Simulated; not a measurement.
# BNH (doublet): inputs that go wrong at distance B1–N2 = 0.986 Å

4 inputs are run for BNH (doublet) as typed; the log has to tell whether the result can be used and what must change.

The runs use an electronic-structure code, Gaussian basis; the settings change from run to run.

24 further runs of the same task are left out: 5 for a known fault of the program, 16 that didn't finish, 3 set aside as unsound or not needed.

### Step 1. The system

The geometry derives from a PBE0/def2-TZVP stationary point (not a proven minimum). One bond is set to the value named and the two fragments are kept rigid.

3 atoms, charge 0, spin multiplicity 2.

Atoms are counted from 1 here; the program's logs count them from 0.

Bond lengths: B1–N2 0.986 Å, N2–H3 0.993 Å. Angles: B1–N2–H3 180.0°.

### Step 2. Input 1

Contents of in.yaml:

```yaml
crystal:
  periodic: [false, false, false]
  atoms:
    - {symbol: B, position_ang: [0.000000, 0.000000, -0.988213]}
    - {symbol: N, position_ang: [0.000000, 0.000000, -0.002213]}
    - {symbol: H, position_ang: [0.000000, 0.000000, 0.990426]}
basis:
  gaussian: {orbitals: 6-31G}
magnetization: {spin_polarized: false, initial_magnetization: 1}
correlation: {active_space: {window: {electrons: 3, orbitals: 3}, places: [1, 2]}}
scf: {lower_state_search: off}
```

Run with:

```console
$ dft run in.yaml --threads 1 --pin off --events-out ev --progress --plain --max-ram 2393MiB
```

Log:

```text
Error: invalid value for `correlation.active_space`: name one of window, places and ras
```

Wall time 0.03 s (1 thread of Arm Neoverse V2, shared host).

Diagnosis: The run was refused. The active space is defined twice. Cure: keep one definition.

### Step 3. Input 2

Contents of in.yaml:

```yaml
crystal:
  periodic: [false, false, false]
  atoms:
    - {symbol: B, position_ang: [0.000000, 0.000000, -0.988213]}
    - {symbol: N, position_ang: [0.000000, 0.000000, -0.002213]}
    - {symbol: H, position_ang: [0.000000, 0.000000, 0.990426]}
basis:
  gaussian: {orbitals: 6-31G}
magnetization: {spin_polarized: false, initial_magnetization: 1}
hamiltonian: {xc: {name: r2SCAN}}
correlation: {method: ccsdt, electrons: valence}
accuracy: high
nroots: 3
```

Launched as before.

Log:

```text
Error: YAML parse error: error: line 13 column 1: unknown field `nroots`, expected one of crystal, accuracy, basis, kpoints, hamiltonian, magnetization, projection, total_charge, correlation, batch, efield, external_charges, scf, relax, neb, saddle, md, ramp, phonons, dielectric, real_time, elastic, magnetic_configurations, gw, evaluate, workflow, output, checkpoint, execution
  --> <input>:13:1
   |
11 | correlation: {method: ccsdt, electrons: valence}
12 | accuracy: high
13 | nroots: 3
   | ^ unknown field `nroots`, expected one of crystal, accuracy, basis, kpoints, hamiltonian, magnetization, projection, total_charge, correlation, batch, efield, external_charges, scf, relax, neb, saddle, md, ramp, phonons, dielectric, real_time, elastic, magnetic_configurations, gw, evaluate, workflow, output, checkpoint, execution
```

It took 0.03 s on 1 thread of Arm Neoverse V2, shared host.

Diagnosis: The run was refused. The input holds a key that the program doesn't read here. Fix: remove it or spell it as the reference does.

### Step 4. Input 3

Contents of in.yaml:

```yaml
crystal:
  periodic: [false, false, false]
  atoms:
    - {symbol: B, position_ang: [0.000000, 0.000000, -0.988213]}
    - {symbol: N, position_ang: [0.000000, 0.000000, -0.002213]}
    - {symbol: H, position_ang: [0.000000, 0.000000, 0.990426]}
basis:
  gaussian: {orbitals: 6-31G}
magnetization: {spin_polarized: false, initial_magnetization: 1}
correlation: {method: sc_nevpt2, electrons: outside_noble_gas, active_space: {window: {electrons: 3, orbitals: 3}, states: [{multiplicity: 2, weights: [1, 1]}], root: 2}}
accuracy: high
```

Launched as before.

Log:

```text
Error: the active space averages no state 2, counted from zero
```

Run time: 0.03 s. Hardware: 1 thread of Arm Neoverse V2, shared host.

Diagnosis: The run was refused. The root asked for lies beyond the states averaged. Cure: average more states or name a lower root.

### Step 5. Input 4

Contents of in.yaml:

```yaml
crystal:
  periodic: [false, false, false]
  atoms:
    - {symbol: B, position_ang: [0.000000, 0.000000, -0.522962]}
    - {symbol: N, position_ang: [0.000000, 0.000000, -0.001171]}
    - {symbol: H, position_ang: [0.000000, 0.000000, 0.524133]}
basis:
  gaussian: {orbitals: 6-31G}
magnetization: {spin_polarized: false, initial_magnetization: 1}
correlation: {method: ccsdt_q_b, electrons: outside_noble_gas}
scf: {lower_state_search: light}
output: {forces: true}
```

The command is unchanged.

Log:

```text
Functional definition: HF
  name "HF"
  cite "Fock, Z. Phys. 61, 126 (1930) doi:10.1007/BF01340294"
  parent pbe
  exchange = exact_x
  correlation = 0
429 factors; integrals over basis functions are off by at most 9.8e-8 eV
mean field evaluation 1: about -2021.3764 eV, gradient 4.6e1 eV
mean field evaluation 2: about -2021.4041 eV, gradient 4.6e1 eV
mean field evaluation 4: about -2025.3667 eV, gradient 3.0e0 eV
mean field evaluation 8: about -2025.3943 eV, gradient 3.1e-2 eV
mean field evaluation 16: about -2025.3743 eV, gradient 4.2e-1 eV
a density is far from that of the atoms, so the factors are made again for it
472 factors; integrals over basis functions are off by at most 1.9e-8 eV
mean field evaluation 32: about -2025.3947 eV, gradient 1.2e-1 eV
mean field -2025.39425996 eV, -74.4318661921 hartree, gradient 6.6e-6 eV, S^2 0.750000; 1 other end points of the search recorded, 0 dependent functions left out
2 core orbitals not correlated: weight in the atoms' cores, before any rotation towards them, 0.998 or more for the frozen orbitals, at most 0.001 for the correlated occupied ones
reference -2025.39425996 eV, -74.4318661921 hartree; 5, 4 occupied and 13, 14 virtual orbitals, 472 factors
second order -2.27083399 eV of doubles, -0.03100370 eV of singles
cycle   1  -2.51542916 eV  change   -2.1e-1 eV  update   4.0e-2
cycle   2  -2.62058448 eV  change   -1.1e-1 eV  update   1.4e-2
cycle   3  -2.65131897 eV  change   -3.1e-2 eV  update   6.8e-3
cycle   4  -2.65050576 eV  change    8.1e-4 eV  update   2.7e-3
cycle   5  -2.64979672 eV  change    7.1e-4 eV  update   9.5e-4
cycle   6  -2.65025601 eV  change   -4.6e-4 eV  update   3.6e-4
cycle   7  -2.65034946 eV  change   -9.3e-5 eV  update   1.3e-4
cycle   8  -2.65031575 eV  change    3.4e-5 eV  update   5.2e-5
cycle   9  -2.65029883 eV  change    1.7e-5 eV  update   2.1e-5
cycle  10  -2.65030516 eV  change   -6.3e-6 eV  update   7.1e-6
cycle  11  -2.65030808 eV  change   -2.9e-6 eV  update   2.4e-6
cycle  12  -2.65030810 eV  change   -1.1e-8 eV  update   8.8e-7
perturbative correction 0.00051287 eV, 0.0000188476 hartree
the calculation of the forces begins
Total energy: -2028.04405519 eV, -74.5292443705 hartree
Atom 0 at     0.000000     0.000000    -0.522962 Å, force     0.000000    -0.000000  -647.527122 eV/Å
Atom 1 at     0.000000     0.000000    -0.001171 Å, force    -0.000000    -0.000000   500.104082 eV/Å
Atom 2 at     0.000000     0.000000     0.524133 Å, force     0.000000    -0.000000   147.423040 eV/Å
Dipole moment:    -0.000000    -0.000000     0.505958 e Å
```

Wall time 9.5 s (1 thread of Arm Neoverse V2, shared host).

**Diagnosis.** The run converged, which proves nothing about the input. The coordinates are scaled by the bohr-ångström factor. The shortest distance is 0.52 Å, against 0.99 Å in the geometry of step 1. Its energy belongs to another geometry. Cure: restore the coordinates in ångström.

### Step 6. How the runs ended

```csv
input,level,ended,cause,time
1,"CASSCF(3,3)/6-31G",refused,the active space is defined twice,0.03 s
2,CCSDT/6-31G,refused,the input holds a key that the program doesn't read here,0.03 s
3,"NEVPT2(3,3)/6-31G",refused,the root asked for lies beyond the states averaged,0.03 s
4,CCSDT(Q)/B on ROHF/6-31G,converged,the coordinates are scaled by the bohr-ångström factor,9.5 s
```

3 refused, 1 converged. The input that converges on a wrong geometry or spin is the dangerous one: no error points at it, so geometry and ⟨S²⟩ have to be checked.
